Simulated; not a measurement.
Chalcopyrite AgAlS₂, treated with HSE06 (PAW).

Run with plane-wave cutoff 460 eV, 6×6×6 k mesh, Fermi–Dirac smearing 0.01 eV, no spin polarisation, scalar-relativistic PAW data made under PBE.

Cell (relaxed with PBEsol):

```cif
data_Ag4Al4S8
_chemical_formula_sum 'Al4 Ag4 S8'
_space_group_name_H-M_alt 'I-42d'
_space_group_IT_number 122
_space_group_name_Hall 'I -4 2bw'
_cell_length_a 5.62710
_cell_length_b 5.62710
_cell_length_c 10.44828
_cell_angle_alpha 90.000
_cell_angle_beta 90.000
_cell_angle_gamma 90.000
loop_
_atom_site_label
_atom_site_type_symbol
_atom_site_symmetry_multiplicity
_atom_site_Wyckoff_symbol
_atom_site_fract_x
_atom_site_fract_y
_atom_site_fract_z
_atom_site_occupancy
Al1 Al 4 b 0.00000 0.00000 0.50000 1
Ag1 Ag 4 a 0.00000 0.00000 0.00000 1
S1 S 8 d 0.28728 0.25000 0.12500 1
```
(The calculation used a cell of 8 atoms; values per cell refer to that cell.)

### Question
Estimate the band gap that the calculation returns.

### Answer

- band gap: 3.11 eV (on the SCF k mesh)

Measured, for comparison: band gap 3.6 eV (temperature not stated, not corrected to a static lattice, direct or pseudo-direct at Γ; as tabulated in Ghosh et al. (2024), arXiv:2401.16805).

Note: cell and atoms aren't relaxed at this level (largest force component 0.42 eV/Å, pressure 2.0 GPa).

Spin–orbit coupling is not included.
